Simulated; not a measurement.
**BH₂− (triplet): correlated methods under varied settings at angle H2–B1–H3 = 69.0°**

What do other methods and options give for BH₂− (triplet) at this geometry, and how long do they take?

Computed with an electronic-structure code, Gaussian basis. Level: the settings change from run to run.

19 further runs of the same task are left out: 1 for a mislabelled method, 13 that didn't finish, 5 set aside as unsound or not needed.

### Step 1. The geometry

The geometry derives from a PBE0/def2-TZVPD stationary point (not a proven minimum). One angle is set to the value named; bond lengths are kept.

3 atoms, charge -1, spin multiplicity 3.

Atoms are counted from 1 here; the program's logs count them from 0.

Bond lengths: B1–H2 1.209 Å, B1–H3 1.209 Å. Angles: H2–B1–H3 69.0°.

### Step 2. BCCD on UHF/6-31G

in.yaml

```yaml
crystal:
  periodic: [false, false, false]
  atoms:
    - {symbol: B, position_ang: [0.000000, -0.156605, 0.000000]}
    - {symbol: H, position_ang: [0.000000, 0.839861, -0.684853]}
    - {symbol: H, position_ang: [0.000000, 0.839861, 0.684853]}
basis:
  gaussian: {orbitals: 6-31G, fitting: {mean_field: def2-universal-jkfit}}
total_charge: -1
magnetization: {spin_polarized: true, initial_magnetization: 2}
correlation: {method: bccd, electrons: outside_noble_gas}
scf: {lower_state_search: full}
```

Launch:

```sh
dft run in.yaml --threads 1 --pin off --events-out ev --progress --plain --max-ram 2393MiB
```

Standard output, cut to the lines that bear on the results:

```text
Functional definition: HF
  name "HF"
  cite "Fock, Z. Phys. 61, 126 (1930) doi:10.1007/BF01340294"
  parent pbe
[...]
111 factors; integrals over basis functions are off by at most 5.4e-2 eV
[...]
mean field -697.43491518 eV, -25.6302603946 hartree, gradient 9.9e-7 eV, S^2 2.036001; 4 other end points of the search recorded, 0 dependent functions left out
determinant -697.43491518 eV, -25.6302603946 hartree, with singles and doubles -699.08625373 eV, -25.6909459671 hartree
determinant -694.20659980 eV, -25.5116219926 hartree, with singles and doubles -695.99495628 eV, -25.5773428811 hartree
1 core orbitals not correlated: weight in the atoms' cores, before any rotation towards them, 1.000 or more for the frozen orbitals, at most 0.000 for the correlated occupied ones
reference -697.43491518 eV, -25.6302603946 hartree; 4, 2 occupied and 8, 10 virtual orbitals, 111 factors
second order -1.21510298 eV of doubles, -0.00000000 eV of singles
cycle   1  -1.65161181 eV  change   -2.7e-4 eV  update   3.4e-3
[...]
cycle   8  -1.65102395 eV  change    1.7e-6 eV  update   1.9e-6
Total energy: -699.08593913 eV, -25.6909344056 hartree
```

It took 0.33 s on 1 thread of Arm Neoverse V1, shared host.

From the report: ⟨S²⟩ of the determinant 2.036 (pure triplet: 2.00); correlation -1.6510 eV; largest double amplitude 0.07.

### Step 3. NEVPT2(2,7)/6-31++G**

in.yaml

```yaml
crystal:
  periodic: [false, false, false]
  atoms:
    - {symbol: B, position_ang: [0.000000, -0.156605, 0.000000]}
    - {symbol: H, position_ang: [0.000000, 0.839861, -0.684853]}
    - {symbol: H, position_ang: [0.000000, 0.839861, 0.684853]}
basis:
  gaussian: {orbitals: "6-31++G**"}
total_charge: -1
magnetization: {spin_polarized: false, initial_magnetization: 2}
correlation: {method: sc_nevpt2, electrons: valence, active_space: {window: {electrons: 2, orbitals: 7}}}
```

Same command.

Standard output:

```text
Functional definition: HF
  name "HF"
  cite "Fock, Z. Phys. 61, 126 (1930) doi:10.1007/BF01340294"
  parent pbe
  exchange = exact_x
  correlation = 0
280 factors; integrals over basis functions are off by at most 9.2e-4 eV
mean field evaluation 1: about -696.0840 eV, gradient 1.5e1 eV
mean field evaluation 2: about -696.0831 eV, gradient 1.5e1 eV
mean field evaluation 4: about -698.4548 eV, gradient 1.7e0 eV
mean field evaluation 8: about -698.5040 eV, gradient 4.2e-3 eV
mean field -698.50397623 eV, -25.6695476636 hartree, gradient 1.2e-6 eV, S^2 2.000000; 0 other end points of the search recorded, 0 dependent functions left out
reference -698.50397623 eV, -25.6695476636 hartree; 5, 3 occupied and 26, 28 virtual orbitals, 280 factors
state -698.64832376 eV, -25.6748523373 hartree
state -698.64832376 eV, -25.6748523373 hartree; corrected -700.85957205 eV, -25.7561142131 hartree
WARN: 1 active orbitals are nearly empty or full. The corrections depend on them more than the energy does, and are more stable in an active space without them
Total energy: -700.85957205 eV, -25.7561142131 hartree
```

Run time: 0.75 s. Hardware: 1 thread of Arm Neoverse V1, shared host.

From the report: 18 determinants; active occupations 0.99, 0.99, 0.01, 0.01, 0.00, 0.00, 0.00. The report marks this result as in doubt.

### Step 4. CCSD(T) on ROHF/def2-SVPD

in.yaml

```yaml
crystal:
  periodic: [false, false, false]
  atoms:
    - {symbol: B, position_ang: [0.000000, -0.156605, 0.000000]}
    - {symbol: H, position_ang: [0.000000, 0.839861, -0.684853]}
    - {symbol: H, position_ang: [0.000000, 0.839861, 0.684853]}
basis:
  gaussian: {orbitals: def2-SVPD}
total_charge: -1
magnetization: {spin_polarized: false, initial_magnetization: 2}
hamiltonian: {pseudopotentials: {relativity: scalar}}
correlation: {method: ccsd_t, electrons: valence}
accuracy: high
```

Launched as before.

Standard output, cut to the lines that bear on the results:

```text
Functional definition: HF
  name "HF"
  cite "Fock, Z. Phys. 61, 126 (1930) doi:10.1007/BF01340294"
  parent pbe
[...]
695 factors; integrals over basis functions are off by at most 2.3e-9 eV
[...]
mean field -697.91788419 eV, -25.6480091784 hartree, gradient 2.0e-8 eV, S^2 2.000000; 2 other end points of the search recorded, 0 dependent functions left out
determinant -697.91788419 eV, -25.6480091784 hartree, with singles and doubles -700.98088020 eV, -25.7605722054 hartree
determinant -696.11533466 eV, -25.5817667049 hartree, with singles and doubles -698.87666963 eV, -25.6832438933 hartree
determinant -695.55025404 eV, -25.5610003751 hartree, with singles and doubles -698.95759635 eV, -25.6862178956 hartree
1 core orbitals not correlated: weight in the atoms' cores, before any rotation towards them, 1.000 or more for the frozen orbitals, at most 0.000 for the correlated occupied ones
reference -697.91788419 eV, -25.6480091784 hartree; 4, 2 occupied and 31, 33 virtual orbitals, 695 factors
second order -2.46835674 eV of doubles, -0.04059613 eV of singles
cycle   1  -3.06313745 eV  change   -1.4e-4 eV  update   4.2e-4
[...]
cycle  18  -3.06333018 eV  change   3.6e-10 eV  update  3.2e-10
perturbative correction -0.08208434 eV, -0.0030165440 hartree
Total energy: -701.06329871 eV, -25.7636010299 hartree
Relativity: scalar
```

Run time: 1.6 s. Hardware: 1 thread of Arm Neoverse V1, shared host.

From the report: correlation -3.1454 eV; T1 0.024; largest double amplitude 0.04.

### Step 5. CCSD(T)/def2-TZVP

in.yaml

```yaml
crystal:
  periodic: [false, false, false]
  atoms:
    - {symbol: B, position_ang: [0.000000, -0.156605, 0.000000]}
    - {symbol: H, position_ang: [0.000000, 0.839861, -0.684853]}
    - {symbol: H, position_ang: [0.000000, 0.839861, 0.684853]}
basis:
  gaussian: {orbitals: def2-TZVP, point_charges: [{charge: -0.50, position_ang: [3.612, 0.235, -0.413]}]}
total_charge: -1
magnetization: {spin_polarized: true, initial_magnetization: 2}
hamiltonian: {xc: {name: PBE0}}
correlation: {method: ccsd_t, electrons: outside_noble_gas, diis_vectors: 2}
```

The command is unchanged.

Standard output, cut to the lines that bear on the results:

```text
Functional definition: PBE0
  name "PBE0"
  cite "Adamo & Barone, J. Chem. Phys. 110, 6158 (1999) doi:10.1063/1.478522"
  cite "Perdew, Burke & Ernzerhof, Phys. Rev. Lett. 77, 3865 (1996) doi:10.1103/PhysRevLett.77.3865"
  parent pbe
[...]
292 factors; integrals over basis functions are off by at most 1.4e-3 eV
[...]
mean field -701.28666792 eV, -25.7718096970 hartree, gradient 9.4e-6 eV, S^2 2.007474; 0 other end points of the search recorded, 0 dependent functions left out
1 core orbitals not correlated: weight in the atoms' cores, before any rotation towards them, 1.000 or more for the frozen orbitals, at most 0.000 for the correlated occupied ones
reference -696.64848892 eV, -25.6013597624 hartree; 4, 2 occupied and 38, 40 virtual orbitals, 292 factors
second order -2.79893809 eV of doubles, -0.06619716 eV of singles
cycle   1  -3.19378085 eV  change   -3.3e-1 eV  update   4.4e-2
[...]
cycle  11  -3.31578387 eV  change    3.6e-6 eV  update   7.2e-6
perturbative correction -0.10693176 eV, -0.0039296696 hartree
Total energy: -700.07120455 eV, -25.7271422417 hartree
```

Wall time 0.9 s (1 thread of Arm Neoverse V1, shared host).

From the report: ⟨S²⟩ of the determinant 2.007 (pure triplet: 2.00); correlation -3.4227 eV; T1 0.010; largest double amplitude 0.05. The orbitals are Kohn-Sham ones, so correlation energy and T1 don't compare with those on Hartree-Fock orbitals.

### Step 6. CISD/6-31++G**

in.yaml

```yaml
crystal:
  periodic: [false, false, false]
  atoms:
    - {symbol: B, position_ang: [0.000000, -0.156605, 0.000000]}
    - {symbol: H, position_ang: [0.000000, 0.839861, -0.684853]}
    - {symbol: H, position_ang: [0.000000, 0.839861, 0.684853]}
basis:
  gaussian: {orbitals: "6-31++G**"}
total_charge: -1
magnetization: {spin_polarized: false, initial_magnetization: 2}
correlation: {active_space: {ras: {orbitals: [2, 2, 26], electrons: 6, max_holes: 2, max_particles: 2}, fixed_orbitals: true}}
scf: {lower_state_search: full}
```

Same command.

Standard output:

```text
Functional definition: HF
  name "HF"
  cite "Fock, Z. Phys. 61, 126 (1930) doi:10.1007/BF01340294"
  parent pbe
  exchange = exact_x
  correlation = 0
280 factors; integrals over basis functions are off by at most 9.2e-4 eV
mean field evaluation 1: about -696.0840 eV, gradient 1.5e1 eV
mean field evaluation 2: about -696.0831 eV, gradient 1.5e1 eV
mean field evaluation 4: about -698.4548 eV, gradient 1.7e0 eV
mean field evaluation 8: about -698.5040 eV, gradient 4.2e-3 eV
mean field evaluation 16: about -682.2312 eV, gradient 3.1e1 eV
mean field evaluation 32: about -682.2312 eV, gradient 3.1e1 eV
mean field evaluation 64: about -696.3787 eV, gradient 2.8e-3 eV
mean field -698.50397623 eV, -25.6695476636 hartree, gradient 1.2e-6 eV, S^2 2.000000; 4 other end points of the search recorded, 0 dependent functions left out
reference -698.50397623 eV, -25.6695476636 hartree; 5, 3 occupied and 26, 28 virtual orbitals, 280 factors
state -701.25085392 eV, -25.7704935566 hartree
Total energy: -701.25085392 eV, -25.7704935566 hartree
```

Run time: 0.84 s. Hardware: 1 thread of Arm Neoverse V1, shared host.

From the report: 7,014 determinants.

### Step 7. CISD/6-31G*

in.yaml

```yaml
crystal:
  periodic: [false, false, false]
  atoms:
    - {symbol: B, position_ang: [0.000000, -0.156605, 0.000000]}
    - {symbol: H, position_ang: [0.000000, 0.839861, -0.684853]}
    - {symbol: H, position_ang: [0.000000, 0.839861, 0.684853]}
basis:
  gaussian: {orbitals: "6-31G*"}
total_charge: -1
magnetization: {spin_polarized: false, initial_magnetization: 2}
hamiltonian: {pseudopotentials: {relativity: scalar}}
correlation: {active_space: {ras: {orbitals: [3, 2, 14], electrons: 8, max_holes: 2, max_particles: 2}, fixed_orbitals: true}}
output: {forces: true}
```

The command is unchanged.

Standard output, cut to the lines that bear on the results:

```text
Functional definition: HF
  name "HF"
  cite "Fock, Z. Phys. 61, 126 (1930) doi:10.1007/BF01340294"
  parent pbe
[...]
203 factors; integrals over basis functions are off by at most 6.5e-4 eV
[...]
mean field -697.73936750 eV, -25.6414488111 hartree, gradient 3.0e-6 eV, S^2 2.000000; 0 other end points of the search recorded, 0 dependent functions left out
reference -697.73936750 eV, -25.6414488111 hartree; 5, 3 occupied and 14, 16 virtual orbitals, 203 factors
state -700.12245582 eV, -25.7290256912 hartree
[...]
Total energy: -700.12245582 eV, -25.7290256912 hartree
Relativity: scalar
Atom 0 at     0.000000    -0.156605     0.000000 Å, force     0.000000     1.847863    -0.000000 eV/Å
Atom 1 at     0.000000     0.839861    -0.684853 Å, force     0.000000    -0.923932    -3.362130 eV/Å
Atom 2 at     0.000000     0.839861     0.684853 Å, force    -0.000000    -0.923932     3.362130 eV/Å
Dipole moment:     0.000000     0.109314    -0.000000 e Å
```

It took 0.87 s on 1 thread of Arm Neoverse V1, shared host.

From the report: 4,458 determinants.

### Step 8. CASCI(4,3)/6-31G*

in.yaml

```yaml
crystal:
  periodic: [false, false, false]
  atoms:
    - {symbol: B, position_ang: [0.000000, -0.156605, 0.000000]}
    - {symbol: H, position_ang: [0.000000, 0.839861, -0.684853]}
    - {symbol: H, position_ang: [0.000000, 0.839861, 0.684853]}
basis:
  gaussian: {orbitals: "6-31G*"}
total_charge: -1
magnetization: {spin_polarized: false, initial_magnetization: 2}
correlation: {active_space: {window: {electrons: 4, orbitals: 3}, fixed_orbitals: true}}
accuracy: high
```

Same command.

Standard output:

```text
Functional definition: HF
  name "HF"
  cite "Fock, Z. Phys. 61, 126 (1930) doi:10.1007/BF01340294"
  parent pbe
  exchange = exact_x
  correlation = 0
347 factors; integrals over basis functions are off by at most 2.6e-9 eV
mean field evaluation 1: about -696.2556 eV, gradient 1.1e1 eV
mean field evaluation 2: about -696.2567 eV, gradient 1.1e1 eV
mean field evaluation 4: about -697.5585 eV, gradient 7.3e-1 eV
mean field evaluation 8: about -697.5654 eV, gradient 5.7e-4 eV
mean field -697.56536204 eV, -25.6350542281 hartree, gradient 2.6e-8 eV, S^2 2.000000; 0 other end points of the search recorded, 0 dependent functions left out
reference -697.56536204 eV, -25.6350542281 hartree; 5, 3 occupied and 14, 16 virtual orbitals, 347 factors
state -697.56536204 eV, -25.6350542281 hartree
Total energy: -697.56536204 eV, -25.6350542281 hartree
```

Wall time 0.12 s (1 thread of Arm Neoverse V1, shared host).

From the report: 2 determinants; active occupations 2.00, 1.00, 1.00. With so small a space the active step adds no correlation: the energy is the mean field's.

### Step 9. CCSDT(Q)/B on UHF/6-31++G**

in.yaml

```yaml
crystal:
  periodic: [false, false, false]
  atoms:
    - {symbol: B, position_ang: [0.000000, -0.156605, 0.000000]}
    - {symbol: H, position_ang: [0.000000, 0.839861, -0.684853]}
    - {symbol: H, position_ang: [0.000000, 0.839861, 0.684853]}
basis:
  gaussian: {orbitals: "6-31++G**", point_charges: [{charge: 1.00, position_ang: [3.862, -0.005, -0.989]}]}
total_charge: -1
magnetization: {spin_polarized: true, initial_magnetization: 2}
correlation: {method: ccsdt_q_b, electrons: outside_noble_gas}
scf: {lower_state_search: light}
```

Launched as before.

Standard output, cut to the lines that bear on the results:

```text
Functional definition: HF
  name "HF"
  cite "Fock, Z. Phys. 61, 126 (1930) doi:10.1007/BF01340294"
  parent pbe
[...]
514 factors; integrals over basis functions are off by at most 1.9e-7 eV
[...]
a density is far from that of the atoms, so the factors are made again for it
548 factors; integrals over basis functions are off by at most 1.8e-7 eV
[...]
mean field -703.41009187 eV, -25.8498440878 hartree, gradient 4.7e-6 eV, S^2 2.012108; 4 other end points of the search recorded, 0 dependent functions left out
determinant -703.41009187 eV, -25.8498440878 hartree, with singles and doubles -705.96556901 eV, -25.9437561405 hartree
determinant -701.47671526 eV, -25.7787938079 hartree, with singles and doubles -703.64591647 eV, -25.8585104821 hartree
1 core orbitals not correlated: weight in the atoms' cores, before any rotation towards them, 1.000 or more for the frozen orbitals, at most 0.000 for the correlated occupied ones
reference -703.41009187 eV, -25.8498440878 hartree; 4, 2 occupied and 26, 28 virtual orbitals, 548 factors
second order -2.02648171 eV of doubles, -0.00000000 eV of singles
cycle   1  -2.37284036 eV  change   -3.5e-1 eV  update   6.0e-2
[...]
cycle  21  -2.62922667 eV  change   -2.8e-7 eV  update   2.4e-7
perturbative correction -0.00072744 eV, -0.0000267329 hartree
Total energy: -706.04004599 eV, -25.9464931189 hartree
```

Wall time 5 s (1 thread of Arm Neoverse V1, shared host).

From the report: ⟨S²⟩ of the determinant 2.012 (pure triplet: 2.00); correlation -2.6300 eV; T1 0.037; largest double amplitude 0.06.

### Step 10. CCSDT on ROHF/def2-TZVP

in.yaml

```yaml
crystal:
  periodic: [false, false, false]
  atoms:
    - {symbol: B, position_ang: [0.000000, -0.156605, 0.000000]}
    - {symbol: H, position_ang: [0.000000, 0.839861, -0.684853]}
    - {symbol: H, position_ang: [0.000000, 0.839861, 0.684853]}
basis:
  gaussian: {orbitals: def2-TZVP}
total_charge: -1
magnetization: {spin_polarized: false, initial_magnetization: 2}
correlation: {method: ccsdt, electrons: outside_noble_gas}
output: {forces: true}
```

Same command.

Standard output, cut to the lines that bear on the results:

```text
Functional definition: HF
  name "HF"
  cite "Fock, Z. Phys. 61, 126 (1930) doi:10.1007/BF01340294"
  parent pbe
[...]
572 factors; integrals over basis functions are off by at most 1.5e-7 eV
[...]
mean field -698.60724951 eV, -25.6733428865 hartree, gradient 2.4e-6 eV, S^2 2.000000; 2 other end points of the search recorded, 0 dependent functions left out
determinant -698.60724951 eV, -25.6733428865 hartree, with singles and doubles -701.95115716 eV, -25.7962292261 hartree
determinant -696.24839323 eV, -25.5866565171 hartree, with singles and doubles -699.95872716 eV, -25.7230087740 hartree
determinant -695.30382455 eV, -25.5519442584 hartree, with singles and doubles -698.44382111 eV, -25.6673370034 hartree
1 core orbitals not correlated: weight in the atoms' cores, before any rotation towards them, 1.000 or more for the frozen orbitals, at most 0.000 for the correlated occupied ones
reference -698.60724951 eV, -25.6733428865 hartree; 4, 2 occupied and 38, 40 virtual orbitals, 572 factors
second order -2.73975450 eV of doubles, -0.03745279 eV of singles
cycle   1  -3.16298371 eV  change   -3.8e-1 eV  update   5.6e-2
[...]
cycle  16  -3.42657256 eV  change   -2.9e-7 eV  update   1.0e-7
[...]
Total energy: -702.03382207 eV, -25.7992671055 hartree
Atom 0 at     0.000000    -0.156605     0.000000 Å, force    -0.000000     1.767287     0.000000 eV/Å
Atom 1 at     0.000000     0.839861    -0.684853 Å, force     0.000000    -0.883644    -2.987921 eV/Å
Atom 2 at     0.000000     0.839861     0.684853 Å, force    -0.000000    -0.883644     2.987921 eV/Å
Dipole moment:     0.000000     0.194835    -0.000000 e Å
```

It took 39 s on 1 thread of Arm Neoverse V1, shared host; peak memory 0.48 GiB.

From the report: correlation -3.4266 eV; T1 0.021; largest double amplitude 0.05.

### Step 11. The runs in one table

Where basis and cores are those of an earlier FCI/6-31++G** run (-701.4151 eV), and the state is the same kind, the miss against it is given. † marks a result that the program doubts.

```
                                                      level         correlated  functions  energy (eV)  from FCI (meV)    time
                                          BCCD on UHF/6-31G  outside noble gas         13    -699.0859                  0.33 s
                                    NEVPT2(2,7)/6-31++G** †            valence         31    -700.8596                  0.75 s
                 CCSD(T) on ROHF/def2-SVPD (relativity set)            valence         36    -701.0633                   1.6 s
CCSD(T)/def2-TZVP (beside a point charge, on PBE0 orbitals)  outside noble gas         43    -700.0712                   0.9 s
                                             CISD/6-31++G**  outside noble gas         31    -701.2509           164.2  0.84 s
                               CISD/6-31G* (relativity set)                all         19    -700.1225                  0.87 s
                                          CASCI(4,3)/6-31G*                            19    -697.5654                  0.12 s
        CCSDT(Q)/B on UHF/6-31++G** (beside a point charge)  outside noble gas         31    -706.0400                     5 s
                                    CCSDT on ROHF/def2-TZVP  outside noble gas         43    -702.0338                    39 s
```

### Step 12. Outcome

```
quantity                          value
    runs                              9
quickest      CASCI(4,3)/6-31G*, 0.12 s
 slowest  CCSDT on ROHF/def2-TZVP, 39 s
```

What this shows: Total energies in different bases, with other cores or another treatment of relativity can't be set against each other. CCSDT on ROHF/def2-TZVP took 325 times as long as CASCI(4,3)/6-31G*; the jobs differ in more than the method.
